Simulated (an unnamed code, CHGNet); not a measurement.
# 1T (CdI2-type) HfSe2: properties by level of theory

Reference values: lattice constant a 3.748 Å (measured, temperature not stated, not corrected to a static lattice; as tabulated in Björkman (2014), arXiv:1406.2436); lattice parameter c 6.153 Å (measured, temperature not stated, zero-point anharmonic expansion removed (computed with revB86b-DF2); no thermal correction; as tabulated in Björkman (2014), arXiv:1406.2436).

| level (code) | lattice parameter a (Å) | c axis length (Å) |
|---|---|---|
| CHGNet 0.3.0 | 3.775 | 6.701 |
| PBE+SOC (unnamed code) | 3.770 | 7.023 |
| HSE06 (unnamed code) | 3.770 | 6.838 |
| r²SCANh (unnamed code) | 3.773 | 6.462 |

Differences from the reference values (errors of the level alone only where the reference is corrected to a static lattice):

```csv
level,lattice constant a (%),lattice parameter c (%)
CHGNet 0.3.0,+0.72,+8.91
PBE+SOC,+0.59,+14.1
HSE06,+0.59,+11.1
r²SCANh,+0.67,+5.02
```

Nearest: lattice constant a, not ranked (reference at room or unstated temperature); lattice parameter c, not ranked (reference at room or unstated temperature).

Machine-learned potentials (CHGNet 0.3.0) are trained on DFT data: a solid inside that data is no test of them.

Caveats: for a layered or molecular solid the relaxed cell lies over 5 % above the published volume, where the minimum can be shallow (all four levels); the cell comes from a level without a dispersion term, which matters for the spacing of layers, chains or molecules (PBE+SOC, HSE06, r²SCANh). The unnamed code's density-functional and Hartree–Fock values are scalar-relativistic unless marked +SOC, with PAW data made under PBE.

Differences are worked out from the printed values.

Computed values are for the static lattice.

The unnamed code is a program for electronic structure.
